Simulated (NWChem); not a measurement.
# CH3N (methanimine) at M06-2X/def2-SVP

Aim: the vertical ionisation energy of CH3N (methanimine) at M06-2X/def2-SVP, from 2 runs. 

The results are computed with NWChem 7.3.0.

**What was measured.**

From NIST CCCBDB, for the gas: dipole moment 2 D.

The runs below are set against these values where they give the same quantity.

## Step 1: Starting point

CH3N: 5 atoms, total charge 0, spin state singlet. SMILES: `C=N`. The shape is that of a PBE0-D4/def2-TZVP optimisation.

Bond lengths: C1–N2 1.261 Å, C1–H3 1.096 Å, C1–H4 1.092 Å, N2–H5 1.021 Å. Angles: C1–N2–H5 111.0°, N2–C1–H3 124.9°, N2–C1–H4 118.8°, H3–C1–H4 116.3°.

## Step 2: The energy at M06-2X/def2-SVP

Input file geom.nw:

```
start geom
title "CH3N"
memory stack 880 mb heap 220 mb global 1100 mb
charge 0

geometry noautosym nocenter noautoz
C    -0.037200   -0.386500    0.038000
N     0.623200    0.654300   -0.225900
H    -1.090200   -0.400600    0.342700
H     0.457500   -1.356900   -0.036200
H     0.046700    1.489800   -0.118600
end

basis "ao basis" spherical bse
* library def2-SVP
end

dft
xc m06-2x
grid fine
convergence energy 1e-08
iterations 100
mulliken
noprint "final vectors analysis"
end

task dft
```

Command:

```sh
$ nwchem geom.nw > geom.out
```

The log of the run:

```text
[...]
          Wavefunction type:  closed shell.
          No. of atoms     :     5
          No. of electrons :    16
[...]
          Charge           :     0
          Spin multiplicity:     1
[...]
          AO basis - number of functions:    43
[...]
              XC Information
              --------------
                       M06-2X Method XC Functional
                     Hartree-Fock (Exact) Exchange  0.540
                        M06-2X Exchange Functional  1.000
                      M06-2X Correlation Potential  1.000
[...]
 d= 0,ls=0.0,diis     1    -94.4668574423 -1.28D+02  1.55D-02  2.66D-01     0.3
[...]
 d= 0,ls=0.0,diis     8    -94.5053458442  1.87D-09  4.56D-06  1.21D-07     2.1
         Total DFT energy =      -94.505345844211
      One electron energy =     -192.144592572785
           Coulomb energy =       77.933547603449
    Exchange-Corr. energy =      -13.346220454264
 Nuclear repulsion energy =       33.051919579389
[...]
      Total Density - Mulliken Population Analysis
     ---------------------------------------------
    Atom       Charge   Shell Charges
 -----------   ------   -------------------------------------------------------
    1 C    6     6.04   1.99  0.90  0.26  2.02  0.82  0.05
    2 N    7     7.19   1.99  1.03  0.56  2.32  1.27  0.03
    3 H    1     0.95   0.75  0.18  0.02
    4 H    1     0.94   0.75  0.16  0.02
    5 H    1     0.88   0.73  0.11  0.04
[...]
```

Run time: 2.6 s. Hardware: 1 thread of Intel Xeon 6975P-C (Granite Rapids), shared host; peak memory 0.11 GiB.

## Step 3: The doublet cation

Input file ch3n.nw:

```
start ch3n
title "CH3N"
memory total 2200 mb
charge 1

geometry units angstroms noautosym nocenter noautoz
  C    -0.037200   -0.386500    0.038000
  N     0.623200    0.654300   -0.225900
  H    -1.090200   -0.400600    0.342700
  H     0.457500   -1.356900   -0.036200
  H     0.046700    1.489800   -0.118600
end

basis spherical bse
  * library def2-SVP
end

dft
  xc m06-2x
  mult 2
  grid fine
  convergence energy 1e-08
  maxiter 100
  mulliken
  print low
end

task dft energy
```

Command:

```sh
$ nwchem ch3n.nw > ch3n.out
```

The log of the run:

```text
[...]
 d= 0,ls=0.0,diis     1    -93.9766636345 -1.27D+02  1.29D-02  2.49D-01     0.5
[...]
 d= 0,ls=0.0,diis    13    -94.1168723646 -3.35D-09  4.18D-07  1.46D-10     5.6
[...]
         Total DFT energy =      -94.116872364611
      One electron energy =     -186.539871221024
           Coulomb energy =       72.364525977802
    Exchange-Corr. energy =      -12.993446700778
 Nuclear repulsion energy =       33.051919579389
[...]
      Total Density - Mulliken Population Analysis
     ---------------------------------------------
    Atom       Charge   Shell Charges
 -----------   ------   -------------------------------------------------------
    1 C    6     5.89   1.99  0.95  0.25  1.99  0.67  0.04
    2 N    7     6.85   1.99  1.05  0.42  2.30  1.07  0.02
    3 H    1     0.76   0.68  0.06  0.02
    4 H    1     0.78   0.69  0.06  0.02
    5 H    1     0.73   0.64  0.04  0.05
[...]
      <S2> =      0.7659 (Exact =     0.7500)
[...]
```

Run time: 6.3 s. Hardware: 1 thread of Intel Xeon 6975P-C (Granite Rapids), shared host; peak memory 0.11 GiB.

## Step 4: What came out

At M06-2X/def2-SVP:

| quantity | value |
| --- | --- |
| singlet CH3N: total energy | -94.50535 Eh |
| singlet CH3N: dipole moment | 1.96 D |
| doublet cation: total energy | -94.11687 Eh |
| doublet cation: ⟨S²⟩ | 0.766 |
| vertical ionisation energy (to the doublet cation) | 10.571 eV |

**Reading.** Removing an electron at fixed nuclei costs 10.57 eV (1020 kJ/mol). Mulliken charges (singlet CH3N) run from -0.19 on N2 to +0.12 on H5. At M06-2X/def2-SVP: Experiment gives 2.00 D for the dipole moment (NIST CCCBDB), so the computed value is 0.04 D (2.2 %) too low.
